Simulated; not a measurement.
With DFT-PBE with PAW potentials, Pt in the fcc (Cu type) structure (Fm-3m) relaxes to a = 3.970 Å. Pt has 12 nearest neighbours from 2.81 Å (cuboctahedral).

Electronic character: metallic (no gap).

Measured, for comparison: a (Å) 3.913 [static lattice; 0 K; as given in Daniel Mejia-Rodriguez, S. B. Trickey, Physical review. B. (2018), arXiv:1807.09216] against 3.970. The calculation is for a static lattice.

The PBE relaxation kept the symmetry of its start. The run is not spin-polarised. Spin–orbit coupling is left out wherever it is not named.

Potentials: the later of the program's two PAW sets.
